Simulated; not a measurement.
**SiH2O (singlet): wB97M-V, B2PLYP, RKS PBE0, RPA-PBE over a scan of the distance Si1–O2, cc-pVDZ**

Aim: run SiH2O (singlet) with these functionals over a scan of the distance Si1–O2, and hold them against the top wave-function level at the same points.

Program: an electronic-structure code, Gaussian basis. Level of theory: cc-pVDZ, all electrons in the functionals, frozen cores in the correlation of double hybrids and RPA. These are calculated values, not measurements.

To be run: wB97M-V, B2PLYP, RKS PBE0, RPA-PBE, at 1.508 Å; 1.657 Å; 1.854 Å; 2.341 Å; 3.050 Å; 4.498 Å.

8 further runs of the same task are left out: 8 for a known fault of the program. Runs told in other sessions of the task aren't counted.

**1. What is computed**

The geometry derives from a PBE0/def2-TZVP stationary point (not a proven minimum). One bond is set to the value named and the two fragments are kept rigid.

4 atoms, charge 0, spin multiplicity 1.

Atoms are counted from 1 here; the program's logs count them from 0.

Bond lengths: Si1–O2 1.657 Å, Si1–H3 1.532 Å, O2–H4 0.961 Å. Angles: O2–Si1–H3 94.4°, Si1–O2–H4 114.2°.

No dispersion term is added; wB97M-V holds VV10 nonlocal correlation.

The geometry shown and the zero of energy belong to the point 1.657 Å. The yardstick, RCCSDTQ, and other wave-function levels (R restricted, U unrestricted, valence and pair active spaces) come from earlier runs.

**2. wB97M-V, 1.508 Å**

Input file in.yaml:

```yaml
crystal:
  periodic: [false, false, false]
  atoms:
    - {symbol: Si, position_ang: [0.000000, -0.109237, 0.551822]}
    - {symbol: O, position_ang: [0.000000, 0.146113, -0.934402]}
    - {symbol: H, position_ang: [0.000000, 1.375904, 0.926331]}
    - {symbol: H, position_ang: [0.000000, -0.651406, -1.470336]}
basis:
  gaussian: {orbitals: cc-pVDZ}
magnetization: {spin_polarized: true, initial_magnetization: 0}
hamiltonian: {xc: {name: wB97M-V}}
output: {orbitals: {seedname: orbitals}}
```

Command:

```bash
$ dft run in.yaml --threads 1 --pin off --events-out ev --progress --plain --max-ram 2816MiB --backend cpu
```

What it wrote, cut to the lines that bear on the results:

```text
Functional definition: wB97M-V
  name "wB97M-V"
  cite "Mardirossian & Head-Gordon, J. Chem. Phys. 144, 214110 (2016) doi:10.1063/1.4952647"
  cite "Becke, J. Chem. Phys. 107, 8554 (1997) doi:10.1063/1.475007"
  cite "Vydrov & Van Voorhis, J. Chem. Phys. 133, 244103 (2010) doi:10.1063/1.3521275"
  # Of w^i u^j: cxij and so on, Table III.
[...]
  gx(w, u) = 1 - cx + cx01*u + cx10*w
  gss(w, u) = css00 + css04*u^4 + css10*w + css20*w^2 + css43*w^4*u^3
  gos(w, u) = cos00 + cos10*w + (cos20 + cos21*u)*w^2 + (cos60 + cos61*u)*w^6
[...]
      + integral(e_c_pw_mod_opposite_spin*gos(b97_w_opposite, b97_u_opposite)) + vv10(b, c)
399 factors; integrals over basis functions are off by at most 1.4e-3 eV
128 factors; integrals over basis functions are off by at most 8.1e-6 eV
[...]
mean field -9954.79313544 eV, -365.8319001263 hartree, gradient 8.1e-5 eV, S^2 0.000000; 0 other end points of the search recorded, 0 dependent functions left out
reference -9954.79316566 eV, -365.8319012367 hartree; 12, 12 occupied and 30, 30 virtual orbitals, 399 factors
Total energy: -9954.79316566 eV, -365.8319012367 hartree
```

It took 3.2 s on 1 thread of AMD EPYC 7R13, shared host.

From the report: ⟨S²⟩ of the determinant 0.000 (pure singlet: 0.00).

**3. wB97M-V, 1.657 Å**

Input file in.yaml:

```yaml
crystal:
  periodic: [false, false, false]
  atoms:
    - {symbol: Si, position_ang: [0.000000, -0.118572, 0.606157]}
    - {symbol: O, position_ang: [0.000000, 0.162082, -1.027349]}
    - {symbol: H, position_ang: [0.000000, 1.366569, 0.980666]}
    - {symbol: H, position_ang: [0.000000, -0.635437, -1.563283]}
basis:
  gaussian: {orbitals: cc-pVDZ}
magnetization: {spin_polarized: true, initial_magnetization: 0}
hamiltonian: {xc: {name: wB97M-V}}
output: {orbitals: {seedname: orbitals}}
```

Same command.

What it wrote, cut to the lines that bear on the results:

```text
Functional definition: wB97M-V
  name "wB97M-V"
  cite "Mardirossian & Head-Gordon, J. Chem. Phys. 144, 214110 (2016) doi:10.1063/1.4952647"
  cite "Becke, J. Chem. Phys. 107, 8554 (1997) doi:10.1063/1.475007"
  cite "Vydrov & Van Voorhis, J. Chem. Phys. 133, 244103 (2010) doi:10.1063/1.3521275"
  # Of w^i u^j: cxij and so on, Table III.
[...]
  gx(w, u) = 1 - cx + cx01*u + cx10*w
  gss(w, u) = css00 + css04*u^4 + css10*w + css20*w^2 + css43*w^4*u^3
  gos(w, u) = cos00 + cos10*w + (cos20 + cos21*u)*w^2 + (cos60 + cos61*u)*w^6
[...]
      + integral(e_c_pw_mod_opposite_spin*gos(b97_w_opposite, b97_u_opposite)) + vv10(b, c)
400 factors; integrals over basis functions are off by at most 1.4e-3 eV
128 factors; integrals over basis functions are off by at most 1.0e-5 eV
[...]
mean field -9955.45092449 eV, -365.8560734280 hartree, gradient 8.6e-5 eV, S^2 0.000000; 0 other end points of the search recorded, 0 dependent functions left out
reference -9955.45095499 eV, -365.8560745490 hartree; 12, 12 occupied and 30, 30 virtual orbitals, 400 factors
Total energy: -9955.45095499 eV, -365.8560745490 hartree
```

It took 2.7 s on 1 thread of AMD EPYC 7R13, shared host.

From the report: ⟨S²⟩ of the determinant 0.000 (pure singlet: 0.00).

**4. wB97M-V, 1.854 Å**

Input file in.yaml:

```yaml
crystal:
  periodic: [false, false, false]
  atoms:
    - {symbol: Si, position_ang: [0.000000, -0.130851, 0.677624]}
    - {symbol: O, position_ang: [0.000000, 0.183087, -1.149604]}
    - {symbol: H, position_ang: [0.000000, 1.354290, 1.052133]}
    - {symbol: H, position_ang: [0.000000, -0.614432, -1.685538]}
basis:
  gaussian: {orbitals: cc-pVDZ}
magnetization: {spin_polarized: true, initial_magnetization: 0}
hamiltonian: {xc: {name: wB97M-V}}
output: {orbitals: {seedname: orbitals}}
```

Launched as before.

What it wrote, cut to the lines that bear on the results:

```text
Functional definition: wB97M-V
  name "wB97M-V"
  cite "Mardirossian & Head-Gordon, J. Chem. Phys. 144, 214110 (2016) doi:10.1063/1.4952647"
  cite "Becke, J. Chem. Phys. 107, 8554 (1997) doi:10.1063/1.475007"
  cite "Vydrov & Van Voorhis, J. Chem. Phys. 133, 244103 (2010) doi:10.1063/1.3521275"
  # Of w^i u^j: cxij and so on, Table III.
[...]
  gx(w, u) = 1 - cx + cx01*u + cx10*w
  gss(w, u) = css00 + css04*u^4 + css10*w + css20*w^2 + css43*w^4*u^3
  gos(w, u) = cos00 + cos10*w + (cos20 + cos21*u)*w^2 + (cos60 + cos61*u)*w^6
[...]
      + integral(e_c_pw_mod_opposite_spin*gos(b97_w_opposite, b97_u_opposite)) + vv10(b, c)
400 factors; integrals over basis functions are off by at most 1.4e-3 eV
128 factors; integrals over basis functions are off by at most 8.4e-6 eV
[...]
mean field -9955.17594859 eV, -365.8459682500 hartree, gradient 3.4e-5 eV, S^2 0.000000; 0 other end points of the search recorded, 0 dependent functions left out
reference -9955.17597927 eV, -365.8459693774 hartree; 12, 12 occupied and 30, 30 virtual orbitals, 400 factors
Total energy: -9955.17597927 eV, -365.8459693774 hartree
```

Run time: 2.8 s. Hardware: 1 thread of AMD EPYC 7R13, shared host.

From the report: ⟨S²⟩ of the determinant 0.000 (pure singlet: 0.00).

From 1.657 Å: +6.3 kcal/mol.

**5. wB97M-V, 2.341 Å**

Input file in.yaml:

```yaml
crystal:
  periodic: [false, false, false]
  atoms:
    - {symbol: Si, position_ang: [0.000000, -0.161273, 0.854692]}
    - {symbol: O, position_ang: [0.000000, 0.235128, -1.452503]}
    - {symbol: H, position_ang: [0.000000, 1.323868, 1.229201]}
    - {symbol: H, position_ang: [0.000000, -0.562391, -1.988437]}
basis:
  gaussian: {orbitals: cc-pVDZ}
magnetization: {spin_polarized: true, initial_magnetization: 0}
hamiltonian: {xc: {name: wB97M-V}}
output: {forces: true, orbitals: {seedname: orbitals}}
```

The command is unchanged.

What it wrote, cut to the lines that bear on the results:

```text
Functional definition: wB97M-V
  name "wB97M-V"
  cite "Mardirossian & Head-Gordon, J. Chem. Phys. 144, 214110 (2016) doi:10.1063/1.4952647"
  cite "Becke, J. Chem. Phys. 107, 8554 (1997) doi:10.1063/1.475007"
  cite "Vydrov & Van Voorhis, J. Chem. Phys. 133, 244103 (2010) doi:10.1063/1.3521275"
  # Of w^i u^j: cxij and so on, Table III.
[...]
  gx(w, u) = 1 - cx + cx01*u + cx10*w
  gss(w, u) = css00 + css04*u^4 + css10*w + css20*w^2 + css43*w^4*u^3
  gos(w, u) = cos00 + cos10*w + (cos20 + cos21*u)*w^2 + (cos60 + cos61*u)*w^6
[...]
      + integral(e_c_pw_mod_opposite_spin*gos(b97_w_opposite, b97_u_opposite)) + vv10(b, c)
401 factors; integrals over basis functions are off by at most 1.5e-3 eV
128 factors; integrals over basis functions are off by at most 1.2e-5 eV
[...]
mean field -9953.04391986 eV, -365.7676176393 hartree, gradient 4.3e-6 eV, S^2 0.000000; 1 other end points of the search recorded, 0 dependent functions left out
[...]
reference -9953.04395104 eV, -365.7676187851 hartree; 12, 12 occupied and 30, 30 virtual orbitals, 401 factors
Total energy: -9953.04395104 eV, -365.7676187851 hartree
Atom 0 at     0.000000    -0.161273     0.854692 Å, force    -0.000000     0.234818    -4.213479 eV/Å
Atom 1 at     0.000000     0.235128    -1.452503 Å, force     0.000000     0.486123     4.304581 eV/Å
Atom 2 at     0.000000     1.323868     1.229201 Å, force     0.000000     0.071445    -0.310061 eV/Å
Atom 3 at     0.000000    -0.562391    -1.988437 Å, force     0.000000    -0.792385     0.218959 eV/Å
Dipole moment:    -0.000000    -0.291996     0.491599 e Å
```

Wall time 3.5 s (1 thread of AMD EPYC 7R13, shared host).

From the report: ⟨S²⟩ of the determinant 0.000 (pure singlet: 0.00).

From 1.657 Å: +55.5 kcal/mol.

**6. wB97M-V, 3.050 Å**

Input file in.yaml:

```yaml
crystal:
  periodic: [false, false, false]
  atoms:
    - {symbol: Si, position_ang: [0.000000, -0.205563, 1.112476]}
    - {symbol: O, position_ang: [0.000000, 0.310893, -1.893480]}
    - {symbol: H, position_ang: [0.000000, 1.279578, 1.486985]}
    - {symbol: H, position_ang: [0.000000, -0.486626, -2.429414]}
basis:
  gaussian: {orbitals: cc-pVDZ}
magnetization: {spin_polarized: true, initial_magnetization: 0}
hamiltonian: {xc: {name: wB97M-V}}
output: {orbitals: {seedname: orbitals}}
```

The command is unchanged.

What it wrote, cut to the lines that bear on the results:

```text
Functional definition: wB97M-V
  name "wB97M-V"
  cite "Mardirossian & Head-Gordon, J. Chem. Phys. 144, 214110 (2016) doi:10.1063/1.4952647"
  cite "Becke, J. Chem. Phys. 107, 8554 (1997) doi:10.1063/1.475007"
  cite "Vydrov & Van Voorhis, J. Chem. Phys. 133, 244103 (2010) doi:10.1063/1.3521275"
  # Of w^i u^j: cxij and so on, Table III.
[...]
  gx(w, u) = 1 - cx + cx01*u + cx10*w
  gss(w, u) = css00 + css04*u^4 + css10*w + css20*w^2 + css43*w^4*u^3
  gos(w, u) = cos00 + cos10*w + (cos20 + cos21*u)*w^2 + (cos60 + cos61*u)*w^6
[...]
      + integral(e_c_pw_mod_opposite_spin*gos(b97_w_opposite, b97_u_opposite)) + vv10(b, c)
404 factors; integrals over basis functions are off by at most 1.5e-3 eV
128 factors; integrals over basis functions are off by at most 1.1e-5 eV
[...]
mean field -9950.79532474 eV, -365.6849832928 hartree, gradient 4.8e-6 eV, S^2 0.638743; 5 other end points of the search recorded, 0 dependent functions left out
reference -9950.79535763 eV, -365.6849845016 hartree; 12, 12 occupied and 30, 30 virtual orbitals, 404 factors
Total energy: -9950.79535763 eV, -365.6849845016 hartree
```

It took 11 s on 1 thread of AMD EPYC 7R13, shared host.

From the report: ⟨S²⟩ of the determinant 0.639 (pure singlet: 0.00). The determinant of wB97M-V (⟨S²⟩ 0.64) is far from a pure spin state, so its energy mixes those of several spin states; that is harmless only where they are near-degenerate.

From 1.657 Å: +107.4 kcal/mol.

**7. wB97M-V, 4.498 Å**

Input file in.yaml:

```yaml
crystal:
  periodic: [false, false, false]
  atoms:
    - {symbol: Si, position_ang: [0.000000, -0.296018, 1.638953]}
    - {symbol: O, position_ang: [0.000000, 0.465628, -2.794093]}
    - {symbol: H, position_ang: [0.000000, 1.189123, 2.013462]}
    - {symbol: H, position_ang: [0.000000, -0.331891, -3.330027]}
basis:
  gaussian: {orbitals: cc-pVDZ}
magnetization: {spin_polarized: true, initial_magnetization: 0}
hamiltonian: {xc: {name: wB97M-V}}
output: {orbitals: {seedname: orbitals}}
```

The command is unchanged.

What it wrote, cut to the lines that bear on the results:

```text
Functional definition: wB97M-V
  name "wB97M-V"
  cite "Mardirossian & Head-Gordon, J. Chem. Phys. 144, 214110 (2016) doi:10.1063/1.4952647"
  cite "Becke, J. Chem. Phys. 107, 8554 (1997) doi:10.1063/1.475007"
  cite "Vydrov & Van Voorhis, J. Chem. Phys. 133, 244103 (2010) doi:10.1063/1.3521275"
  # Of w^i u^j: cxij and so on, Table III.
[...]
  gx(w, u) = 1 - cx + cx01*u + cx10*w
  gss(w, u) = css00 + css04*u^4 + css10*w + css20*w^2 + css43*w^4*u^3
  gos(w, u) = cos00 + cos10*w + (cos20 + cos21*u)*w^2 + (cos60 + cos61*u)*w^6
[...]
      + integral(e_c_pw_mod_opposite_spin*gos(b97_w_opposite, b97_u_opposite)) + vv10(b, c)
405 factors; integrals over basis functions are off by at most 1.3e-3 eV
128 factors; integrals over basis functions are off by at most 3.7e-5 eV
[...]
mean field -9950.26881749 eV, -365.6656345083 hartree, gradient 1.4e-6 eV, S^2 1.003058; 8 other end points of the search recorded, 0 dependent functions left out
reference -9950.26885188 eV, -365.6656357723 hartree; 12, 12 occupied and 30, 30 virtual orbitals, 405 factors
Total energy: -9950.26885188 eV, -365.6656357723 hartree
```

It took 23 s on 1 thread of AMD EPYC 7R13, shared host.

From the report: ⟨S²⟩ of the determinant 1.003 (pure singlet: 0.00). The determinant of wB97M-V (⟨S²⟩ 1.00) is far from a pure spin state, so its energy mixes those of several spin states; that is harmless only where they are near-degenerate.

From 1.657 Å: +119.5 kcal/mol.

**8. B2PLYP, 1.508 Å**

Input file in.yaml:

```yaml
crystal:
  periodic: [false, false, false]
  atoms:
    - {symbol: Si, position_ang: [0.000000, -0.109237, 0.551822]}
    - {symbol: O, position_ang: [0.000000, 0.146113, -0.934402]}
    - {symbol: H, position_ang: [0.000000, 1.375904, 0.926331]}
    - {symbol: H, position_ang: [0.000000, -0.651406, -1.470336]}
basis:
  gaussian: {orbitals: cc-pVDZ}
magnetization: {spin_polarized: true, initial_magnetization: 0}
hamiltonian: {xc: {name: B2PLYP}}
correlation: {electrons: outside_noble_gas}
```

Launched as before.

What it wrote, cut to the lines that bear on the results:

```text
Functional definition: B2PLYP
  name "B2PLYP"
  cite "Grimme, J. Chem. Phys. 124, 034108 (2006) doi:10.1063/1.2148954"
  cite "Becke, Phys. Rev. A 38, 3098 (1988) doi:10.1103/PhysRevA.38.3098"
  cite "Lee, Yang & Parr, Phys. Rev. B 37, 785 (1988) doi:10.1103/PhysRevB.37.785"
[...]
399 factors; integrals over basis functions are off by at most 1.4e-3 eV
[...]
mean field -9948.28977358 eV, -365.5929059862 hartree, gradient 1.3e-6 eV, S^2 0.000000; 2 other end points of the search recorded, 0 dependent functions left out
6 core orbitals not correlated: weight in the atoms' cores, before any rotation towards them, 1.000 or more for the frozen orbitals, at most 0.000 for the correlated occupied ones
reference -9948.28988491 eV, -365.5929100775 hartree; 6, 6 occupied and 30, 30 virtual orbitals, 399 factors
second order -9.04151319 eV of doubles, -0.00000000 eV of singles
Total energy: -9950.73109347 eV, -365.6826228374 hartree
```

It took 1.3 s on 1 thread of AMD EPYC 7R13, shared host.

From the report: ⟨S²⟩ of the determinant 0.000 (pure singlet: 0.00).

**9. B2PLYP, 1.657 Å**

Input file in.yaml:

```yaml
crystal:
  periodic: [false, false, false]
  atoms:
    - {symbol: Si, position_ang: [0.000000, -0.118572, 0.606157]}
    - {symbol: O, position_ang: [0.000000, 0.162082, -1.027349]}
    - {symbol: H, position_ang: [0.000000, 1.366569, 0.980666]}
    - {symbol: H, position_ang: [0.000000, -0.635437, -1.563283]}
basis:
  gaussian: {orbitals: cc-pVDZ}
magnetization: {spin_polarized: true, initial_magnetization: 0}
hamiltonian: {xc: {name: B2PLYP}}
correlation: {electrons: outside_noble_gas}
```

Launched as before.

What it wrote, cut to the lines that bear on the results:

```text
Functional definition: B2PLYP
  name "B2PLYP"
  cite "Grimme, J. Chem. Phys. 124, 034108 (2006) doi:10.1063/1.2148954"
  cite "Becke, Phys. Rev. A 38, 3098 (1988) doi:10.1103/PhysRevA.38.3098"
  cite "Lee, Yang & Parr, Phys. Rev. B 37, 785 (1988) doi:10.1103/PhysRevB.37.785"
[...]
400 factors; integrals over basis functions are off by at most 1.4e-3 eV
[...]
mean field -9948.91377073 eV, -365.6158374582 hartree, gradient 2.0e-6 eV, S^2 0.000000; 2 other end points of the search recorded, 0 dependent functions left out
6 core orbitals not correlated: weight in the atoms' cores, before any rotation towards them, 1.000 or more for the frozen orbitals, at most 0.000 for the correlated occupied ones
reference -9948.91388325 eV, -365.6158415933 hartree; 6, 6 occupied and 30, 30 virtual orbitals, 400 factors
second order -9.24776062 eV of doubles, -0.00000000 eV of singles
Total energy: -9951.41077862 eV, -365.7076008056 hartree
```

It took 1.1 s on 1 thread of AMD EPYC 7R13, shared host.

From the report: ⟨S²⟩ of the determinant 0.000 (pure singlet: 0.00).

**10. B2PLYP, 1.854 Å**

Input file in.yaml:

```yaml
crystal:
  periodic: [false, false, false]
  atoms:
    - {symbol: Si, position_ang: [0.000000, -0.130851, 0.677624]}
    - {symbol: O, position_ang: [0.000000, 0.183087, -1.149604]}
    - {symbol: H, position_ang: [0.000000, 1.354290, 1.052133]}
    - {symbol: H, position_ang: [0.000000, -0.614432, -1.685538]}
basis:
  gaussian: {orbitals: cc-pVDZ}
magnetization: {spin_polarized: true, initial_magnetization: 0}
hamiltonian: {xc: {name: B2PLYP}}
correlation: {electrons: outside_noble_gas}
```

Launched as before.

What it wrote, cut to the lines that bear on the results:

```text
Functional definition: B2PLYP
  name "B2PLYP"
  cite "Grimme, J. Chem. Phys. 124, 034108 (2006) doi:10.1063/1.2148954"
  cite "Becke, Phys. Rev. A 38, 3098 (1988) doi:10.1103/PhysRevA.38.3098"
  cite "Lee, Yang & Parr, Phys. Rev. B 37, 785 (1988) doi:10.1103/PhysRevB.37.785"
[...]
400 factors; integrals over basis functions are off by at most 1.4e-3 eV
[...]
mean field -9948.60555362 eV, -365.6045106884 hartree, gradient 8.0e-6 eV, S^2 0.000000; 2 other end points of the search recorded, 0 dependent functions left out
6 core orbitals not correlated: weight in the atoms' cores, before any rotation towards them, 1.000 or more for the frozen orbitals, at most 0.000 for the correlated occupied ones
reference -9948.60566821 eV, -365.6045148997 hartree; 6, 6 occupied and 30, 30 virtual orbitals, 400 factors
second order -9.51693240 eV of doubles, -0.00000000 eV of singles
Total energy: -9951.17523996 eV, -365.6989449197 hartree
```

Run time: 1.4 s. Hardware: 1 thread of AMD EPYC 7R13, shared host.

From the report: ⟨S²⟩ of the determinant 0.000 (pure singlet: 0.00).

From 1.657 Å: +5.4 kcal/mol.

**11. B2PLYP, 2.341 Å**

Input file in.yaml:

```yaml
crystal:
  periodic: [false, false, false]
  atoms:
    - {symbol: Si, position_ang: [0.000000, -0.161273, 0.854692]}
    - {symbol: O, position_ang: [0.000000, 0.235128, -1.452503]}
    - {symbol: H, position_ang: [0.000000, 1.323868, 1.229201]}
    - {symbol: H, position_ang: [0.000000, -0.562391, -1.988437]}
basis:
  gaussian: {orbitals: cc-pVDZ}
magnetization: {spin_polarized: true, initial_magnetization: 0}
hamiltonian: {xc: {name: B2PLYP}}
correlation: {electrons: outside_noble_gas}
```

The command is unchanged.

What it wrote, cut to the lines that bear on the results:

```text
Functional definition: B2PLYP
  name "B2PLYP"
  cite "Grimme, J. Chem. Phys. 124, 034108 (2006) doi:10.1063/1.2148954"
  cite "Becke, Phys. Rev. A 38, 3098 (1988) doi:10.1103/PhysRevA.38.3098"
  cite "Lee, Yang & Parr, Phys. Rev. B 37, 785 (1988) doi:10.1103/PhysRevB.37.785"
[...]
401 factors; integrals over basis functions are off by at most 1.5e-3 eV
[...]
mean field -9946.45655907 eV, -365.5255365955 hartree, gradient 2.3e-6 eV, S^2 0.000000; 6 other end points of the search recorded, 0 dependent functions left out
6 core orbitals not correlated: weight in the atoms' cores, before any rotation towards them, 1.000 or more for the frozen orbitals, at most 0.000 for the correlated occupied ones
reference -9946.45668068 eV, -365.5255410643 hartree; 6, 6 occupied and 30, 30 virtual orbitals, 401 factors
second order -10.14396162 eV of doubles, -0.00000000 eV of singles
Total energy: -9949.19555031 eV, -365.6261926671 hartree
```

Run time: 2.6 s. Hardware: 1 thread of AMD EPYC 7R13, shared host.

From the report: ⟨S²⟩ of the determinant 0.000 (pure singlet: 0.00).

From 1.657 Å: +51.1 kcal/mol.

**12. B2PLYP, 3.050 Å**

Input file in.yaml:

```yaml
crystal:
  periodic: [false, false, false]
  atoms:
    - {symbol: Si, position_ang: [0.000000, -0.205563, 1.112476]}
    - {symbol: O, position_ang: [0.000000, 0.310893, -1.893480]}
    - {symbol: H, position_ang: [0.000000, 1.279578, 1.486985]}
    - {symbol: H, position_ang: [0.000000, -0.486626, -2.429414]}
basis:
  gaussian: {orbitals: cc-pVDZ}
magnetization: {spin_polarized: true, initial_magnetization: 0}
hamiltonian: {xc: {name: B2PLYP}}
correlation: {electrons: outside_noble_gas}
```

Launched as before.

What it wrote, cut to the lines that bear on the results:

```text
Functional definition: B2PLYP
  name "B2PLYP"
  cite "Grimme, J. Chem. Phys. 124, 034108 (2006) doi:10.1063/1.2148954"
  cite "Becke, Phys. Rev. A 38, 3098 (1988) doi:10.1103/PhysRevA.38.3098"
  cite "Lee, Yang & Parr, Phys. Rev. B 37, 785 (1988) doi:10.1103/PhysRevB.37.785"
[...]
404 factors; integrals over basis functions are off by at most 1.5e-3 eV
[...]
mean field -9944.87463306 eV, -365.4674018870 hartree, gradient 1.6e-6 eV, S^2 0.831960; 11 other end points of the search recorded, 0 dependent functions left out
6 core orbitals not correlated: weight in the atoms' cores, before any rotation towards them, 1.000 or more for the frozen orbitals, at most 0.000 for the correlated occupied ones
reference -9944.87475620 eV, -365.4674064121 hartree; 6, 6 occupied and 30, 30 virtual orbitals, 404 factors
second order -7.60511607 eV of doubles, -0.00000000 eV of singles
Total energy: -9946.92813754 eV, -365.5428667845 hartree
```

Wall time 5.5 s (1 thread of AMD EPYC 7R13, shared host).

From the report: ⟨S²⟩ of the determinant 0.832 (pure singlet: 0.00). The determinant of B2PLYP (⟨S²⟩ 0.83) is far from a pure spin state, so its energy mixes those of several spin states; that is harmless only where they are near-degenerate.

From 1.657 Å: +103.4 kcal/mol.

(Continued in part 2 of 2.)
